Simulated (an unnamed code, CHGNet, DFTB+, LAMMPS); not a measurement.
**fcc Ag, lattice parameter a**

Reference value: 4.062 Å (measured, static lattice: zero-point anharmonic expansion removed, our sources range from 4.056 to 4.063; as tabulated in Mejia-Rodriguez and Trickey (2018), arXiv:1807.09216).

### Question
What do EAM u3, GFN1-xTB as cut by DFTB+, CHGNet 0.3.0, LDA, PBE, PBE0-D3(BJ), Hartree–Fock give, and how far is each from the reference?

### Answer

| level (code) | value (Å) | error (%) |
|---|---|---|
| EAM u3 (LAMMPS) | 4.090 | +0.69 |
| GFN1-xTB as cut by DFTB+ | 4.202 | +3.45 |
| CHGNet 0.3.0 | 4.159 | +2.39 |
| LDA (unnamed code) | 4.001 | -1.50 |
| PBE (unnamed code) | 4.147 | +2.09 |
| PBE0-D3(BJ) (unnamed code) | 4.052 | -0.25 |
| Hartree–Fock (unnamed code) | 4.466 | +9.95 |

Closest of the ranked levels: PBE0-D3(BJ) (-0.25 %). Farthest off among them: Hartree–Fock (+9.95 %). Within 1 %: EAM u3, PBE0-D3(BJ).

GFN1-xTB as cut by DFTB+: the method was fitted mainly to molecules. GFN1-xTB as cut by DFTB+: codes differ in how they cut the long-range tail of xTB's charge interaction in a crystal, so the value belongs to this code. Hartree–Fock: the lattice parameter is about a tenth too large, with the fcc structure held; the level leaves out electron correlation, which matters much for the binding of this metal. Cutoffs and k meshes differ between the levels. The unnamed code's density-functional and Hartree–Fock values are scalar-relativistic unless marked +SOC, with PAW data made under PBE.

Empirical potentials (EAM u3) are fitted to chosen data, and what lay outside the fit can be far off. EAM u3 was fitted to the room-temperature lattice parameter, so its agreement is built in, and its offset from the static reference is mostly thermal and zero-point expansion. Machine-learned potentials (CHGNet 0.3.0) are trained on DFT data: a solid inside that data is no test of them.

Differences are worked out from the printed values.

The unnamed code is a quantum-chemistry and plane-wave program.
